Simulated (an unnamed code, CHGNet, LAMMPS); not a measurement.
## How well does each level of theory give the longitudinal phonon frequency at X of fcc Au?

Reference value: 154 cm⁻¹ (measured, 298 K, not corrected to a static lattice; as tabulated in Greeff and Graf (2004), arXiv:cond-mat/0311614).

```
level (code)                   value (cm⁻¹)  cell (Å³/atom)
-----------------------------  ------------  --------------
EAM u3 (LAMMPS)                         115           16.98
MEAM library.meam-Au (LAMMPS)           110           16.85
CHGNet-r²SCAN (CHGNet)                   64           17.69
LDA (unnamed code)                            156           16.58
PBE (unnamed code)                            134           17.98
PBEsol (unnamed code)                         ___           17.02
r²SCAN (unnamed code)                         ___           17.55
```

Problem. What belongs in the gaps?

Solution. 
- PBEsol (unnamed code), value (cm⁻¹): 149
- r²SCAN (unnamed code), value (cm⁻¹): 138

Differences against the reference: EAM u3 -25 %, MEAM library.meam-Au -29 %, CHGNet-r²SCAN -58 %, LDA +1.3 %, PBE -13.0 %, PBEsol -3.2 %, r²SCAN -10.4 %.

Nearest, and too close to rank with a margin of 3.0 % (twice that across the reference) picked here for doubts on the reference and the settings, and for temperature and zero-point motion: LDA (+1.3 %), PBEsol (-3.2 %). CHGNet-r²SCAN (-58 %) misses by most. Within 5 %: LDA, PBEsol.

The measured value isn't corrected to a static lattice, so vibrations enter the comparison.  Density-functional levels without +SOC have no spin–orbit coupling. Each level is taken at its own relaxed cell. Cutoffs differ between the levels. The unnamed code's density-functional and Hartree–Fock values are scalar-relativistic unless marked +SOC, with PAW data made under PBE.

Empirical potentials (EAM u3, MEAM library.meam-Au) are fitted to chosen data, which need not cover the solid at hand: agreement can be built in, and what lay outside the fit can be far off. Machine-learned potentials (CHGNet-r²SCAN) are trained on DFT data, which may include these solids.

Differences are worked out from the printed values.
